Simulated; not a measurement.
# SiClO (quartet): trial inputs and their diagnosis

2 inputs are run for SiClO (quartet) as typed; the log has to tell whether the result can be used and what must change.

Computed with an electronic-structure code, Gaussian basis. Level: the settings change from run to run.

34 further runs of the same task are left out: 8 for a known fault of the program, 1 for a mislabelled method, 9 that didn't finish, 16 set aside as unsound or not needed.

### 1 The system

The geometry is a PBE0/def2-TZVP stationary point (not a proven minimum).

3 atoms, charge 0, spin multiplicity 4.

Atoms are counted from 1 here; the program's logs count them from 0.

Bond lengths: Cl1–Si3 2.238 Å, O2–Si3 1.908 Å. Angles: Cl1–Si3–O2 65.5°.

### 2 Attempt 1

File in.yaml:

```yaml
crystal:
  periodic: [false, false, false]
  atoms:
    - {symbol: Cl, position_ang: [0.000000, -0.104654, 1.131961]}
    - {symbol: O, position_ang: [0.000000, 1.273898, -0.660805]}
    - {symbol: Si, position_ang: [0.000000, -0.593591, -1.052463]}
basis:
  gaussian: {orbitals: cc-pVDZ}
magnetization: {spin_polarized: false, initial_magnetization: 3}
correlation: {active_space: {ras: {orbitals: [18, 3, 29], electrons: 40, max_holes: 2, max_particles: 2}, fixed_orbitals: true}}
output: {forces: true}
```

Run with:

```console
$ dft run in.yaml --threads 1 --pin off --events-out ev --progress --plain --max-ram 2393MiB
```

Log:

```text
Functional definition: HF
  name "HF"
  cite "Fock, Z. Phys. 61, 126 (1930) doi:10.1007/BF01340294"
  parent pbe
  exchange = exact_x
  correlation = 0
510 factors; integrals over basis functions are off by at most 9.7e-4 eV
mean field evaluation 1: about -22394.1653 eV, gradient 3.1e1 eV
mean field evaluation 2: about -22394.2242 eV, gradient 3.1e1 eV
mean field evaluation 4: about -22398.1728 eV, gradient 4.7e0 eV
mean field evaluation 8: about -22398.8137 eV, gradient 1.1e0 eV
mean field evaluation 16: about -22398.9074 eV, gradient 3.2e-3 eV
mean field evaluation 32: about -22399.5487 eV, gradient 7.5e-5 eV
mean field evaluation 64: about -22396.8362 eV, gradient 2.5e0 eV
mean field evaluation 96: about -22398.8342 eV, gradient 1.2e-4 eV
mean field evaluation 128: about -22399.3795 eV, gradient 4.9e0 eV
mean field evaluation 160: about -22397.0611 eV, gradient 1.3e0 eV
mean field evaluation 192: about -22399.5408 eV, gradient 4.4e-1 eV
mean field evaluation 224: about -22398.8320 eV, gradient 2.7e-1 eV
mean field evaluation 256: about -22395.0303 eV, gradient 1.3e0 eV
mean field -22399.54869902 eV, -823.1682317294 hartree, gradient 2.9e-6 eV, S^2 3.750000; 17 other end points of the search recorded, 0 dependent functions left out
reference -22399.54869902 eV, -823.1682317294 hartree; 21, 18 occupied and 29, 32 virtual orbitals, 510 factors
Error: 40 electrons in 50 orbitals form no window around the highest filled level of the reference
```


Diagnosis: The run stopped with an error. The electron count of the restricted space is wrong. Fix: count the correlated electrons again.

### 3 Attempt 2

File in.yaml:

```yaml
crystal:
  periodic: [false, false, false]
  atoms:
    - {symbol: Cl, position_ang: [0.000000, -0.104654, 1.131961]}
    - {symbol: O, position_ang: [0.000000, 1.273898, -0.660805]}
    - {symbol: Si, position_ang: [0.000000, -0.593591, -1.052463]}
basis:
  gaussian: {orbitals: cc-pVDZ}
magnetization: {spin_polarized: false, initial_magnetization: 3}
hamiltonian: {xc: {name: PBE0}}
correlation: {method: ccsd_t, frozen_orbitals: {Cl: 9}}
```

Same command.

Log:

```text
Functional definition: PBE0
  name "PBE0"
  cite "Adamo & Barone, J. Chem. Phys. 110, 6158 (1999) doi:10.1063/1.478522"
  cite "Perdew, Burke & Ernzerhof, Phys. Rev. Lett. 77, 3865 (1996) doi:10.1103/PhysRevLett.77.3865"
  parent pbe
  parameter a = 0.25
  parameter kappa = 0.804
  parameter beta = 0.06672455060314922
  exchange = (1 - a)*pbe_x(kappa = kappa, mu = beta*pi^2/3) + a*exact_x
  correlation = pbe_c(beta = beta)
Error: "frozen_orbitals" has no count for O
```


What is wrong: The run was refused. The frozen-orbital counts are incomplete or too large. To mend it, leave frozen_orbitals out, or give each element a count that its core has.

### 4 Summary

| attempt | level | ended | cause | time |
| --- | --- | --- | --- | --- |
| 1 | CISD/cc-pVDZ | stopped by an error | the electron count of the restricted space is wrong | 9 s |
| 2 | CCSD(T)/cc-pVDZ | refused | the frozen-orbital counts are incomplete or too large | 0.09 s |

1 stopped by an error, 1 refused.
